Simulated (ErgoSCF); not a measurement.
# CO (carbon monoxide): UPBELYP/DunningDZ

What is the vertical singlet–triplet gap of CO (carbon monoxide) at UPBELYP/DunningDZ? 

The calculation is run with ErgoSCF 3.8.

2 further runs of the same task are left out: 2 set aside as unsound or not needed.

**What was measured.**

From NIST CCCBDB, for the gas: dipole moment 0.11 D.

The results are compared with them further down.

**1. The structure to begin with**

CO: 2 atoms, total charge 0, spin state singlet. SMILES: `[C-]#[O+]`. The coordinates come from a PBE0-D4/def2-TZVP relaxation.

Bond lengths: C1–O2 1.123 Å.

**2. The energy at UPBELYP/DunningDZ**

input.xyz

```xyz
2
CO
C      0.479900    -0.155100     0.247200
O     -0.479900     0.155100    -0.247200
```

On the command line:

```console
$ ergo -m input.xyz -e 'set_nthreads(1)' -e 'scf.starting_guess_disturbance = 0.1' -e 'scf.max_number_of_iterations = 80' -e 'scf.use_diagonalization = 1' -e 'tmpdir = "."' -e 'scf.force_unrestricted = 1' -e 'basis = "DunningDZ"' -e 'XC.type = "GC2"' -e 'scf.output_mulliken_pop = 1' -e 'run "Combine pbex=1 lyp=1"'
```

Output:

```text
[...]
INDF Weighted mixed functional:
[...]
INSC Energy   1 =        -87.60178029964
[...]
INDE E_LUMO =         -0.07096175023
[...]
INSC Energy  35 =       -113.18302473391  ( diff     -0.000000000004661 )
[...]
RESC CONVERGED after  35 iterations.
RESC FINAL ENERGY:       -113.18302473391
RESC FINAL <S2> =          0.00000000001
[...]
INSC SCF: dipole_moment_x [atomic units] =      -0.09377554
INSC SCF: dipole_moment_y [atomic units] =       0.03030746
INSC SCF: dipole_moment_z [atomic units] =      -0.04830450
[...]
```

Wall time 1.7 s (1 thread of Arm Neoverse V2, shared host).

**3. The triplet, same level**

input.xyz is that of step 2.

On the command line:

```console
$ ergo -m input.xyz -e 'set_nthreads("env")' -e 'tmpdir = "."' -e 'scf.starting_guess_disturbance = 0.1' -e 'scf.max_number_of_iterations = 80' -e 'scf.use_diagonalization = 1' -e 'scf.output_mulliken_pop = 1' -e 'basis = "DunningDZ"' -e 'XC.type = "GC2"' -e 'spin_polarization = 2' -e 'run "Combine pbex=1 lyp=1"'
```

Output:

```text
[...]
INDF Weighted mixed functional:
[...]
INSC Energy   1 =        -87.65431564169
[...]
INDE E_LUMO =         -0.29130333557
[...]
INSC Energy  36 =       -112.96512013043  ( diff     -0.000000000002274 )
[...]
RESC CONVERGED after  36 iterations.
RESC FINAL ENERGY:       -112.96512013043
RESC FINAL <S2> =          2.00488812787
[...]
INSC SCF: dipole_moment_x [atomic units] =       0.34497714
INSC SCF: dipole_moment_y [atomic units] =      -0.11149399
INSC SCF: dipole_moment_z [atomic units] =       0.17769753
[...]
```

It took 1.8 s on 1 thread of Arm Neoverse V2, shared host.

**4. What came out**

Level: UPBELYP/DunningDZ.

```
                                        quantity          value
                           singlet: total energy  -113.18302 Eh
                          singlet: dipole moment         0.28 D
                           triplet: total energy  -112.96512 Eh
                          triplet: dipole moment         1.03 D
                                   triplet: ⟨S²⟩          2.005
vertical energy of the triplet above the singlet       5.929 eV
```

**Reading.** At this shape the triplet lies 5.93 eV (572 kJ/mol) above the singlet. The measured dipole moment is 0.11 D (NIST CCCBDB); the computed value is 0.17 D (154 %) too high.
